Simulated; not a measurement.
## Data sheet: Li2Se (DFT)

Li2Se:
Space group Fm-3m (No. 225); a = 5.849 Å, b = 5.849 Å, c = 5.849 Å, α = 90.00°, β = 90.00°, γ = 90.00°

| atom | site | symmetry | x | y | z |
|---|---|---|---|---|---|
| Li | 8c | -43m | 0.2500 | 0.2500 | 0.2500 |
| Se | 4a | m-3m | 0.0000 | 0.0000 | 0.0000 |
(The calculation used a cell of 3 atoms; values per cell refer to that cell.)

Space group Fm-3m (No. 225), anti-fluorite; conventional cell a = 5.849 Å, b = 5.849 Å, c = 5.849 Å, α = 90.00°, β = 90.00°, γ = 90.00°.

Method: DFT-LDA with PAW potentials. Structure relaxed to zero pressure with the same functional. Other levels are named where they apply.

**Cell and energy**

| Quantity | Result |
|---|---|
| Volume per atom | 16.67 Å³ |
| Density | 3.08 g/cm³ |
| Formation energy from the elements (no fitted shifts) | -1.31 eV/atom |

**Electronic structure**

| Quantity | Result |
|---|---|
| Band gap | 2.74 eV (indirect) |
| Valence-band maximum | at Γ |
| Conduction-band minimum | at X (3 equivalent valleys) |
| Smallest direct gap on the standard path | 3.53 eV |
| Electron effective mass | 0.30, 0.30, 0.61 mₑ (principal values) |
| Hole effective mass, band 1 of 3 at the edge | 0.73 along [100], 5.7 along [110], 1.7 along [111] (mₑ) |
| Hole effective mass, band 2 of 3 at the edge | 0.73 along [100], 0.73 along [110], 1.7 along [111] (mₑ) |
| Hole effective mass, band 3 of 3 at the edge | 0.35 along [100], 0.25 along [110], 0.22 along [111] (mₑ) |

**Mechanics**

| Quantity | Result |
|---|---|
| Bulk modulus (Birch–Murnaghan fit) | 38.5 GPa |
| Pressure derivative B′ | 3.9 |
| Elastic constants (relaxed ions, GPa) | C11 = 73.9, C12 = 20.9, C44 = 31.3 |
| Mechanical stability | stable (all eigenvalues of C positive) |
| Hill bulk and shear moduli | 38.5 and 29.3 GPa |
| Young's modulus | 70.1 GPa |
| Poisson's ratio | 0.20 |
| Debye temperature from the elastic constants | 396 K |

**Dielectric response**

| Quantity | Result |
|---|---|
| Electronic dielectric constant ε∞ (DFPT) | 4.45 |
| Static dielectric constant ε0 (ions relaxed, cell fixed) | 7.55 |
| Born charges (a third of the trace) | Li +0.92, Se -1.84 e |

**Phonons**

| Property | Value |
|---|---|
| Highest zone-centre frequency (without LO–TO term) | 10.92 THz |
| Zone-centre stability | no imaginary mode at Γ |
| Dynamical stability on the path | stable (no imaginary branch) |
| Zero-point energy | 48.9 meV/atom |
| Vibrational entropy at 300 K | 24.5 J/(K·mol of atoms) |

Measured values beside these (the calculation is for a static lattice, so differences also hold thermal and zero-point effects unless the basis says static lattice):

| quantity | measured | LDA | basis and source |
|---|---|---|---|
| a (Å) | 6.002 | 5.849 | temperature not stated; as given in Syrotyuk, Shved, Condensed Matter Physics (2015), arXiv:1510.06546 |
| ΔH_f (eV/atom) | -1.45 | -1.31 | room temperature; 298 K; as given in Yubo Zhang, Daniil A. Kitchaev, Julia Yang et al., npj Computational Materials (2018), doi:10.1038/s41524-018-0065-z |

The cell was relaxed with LDA under the symmetry of its start. The references are the lowest solids computed at this level, not always the standard phases. Spin–orbit coupling is left out wherever it is not named.

Potentials: the later of the program's two PAW sets.
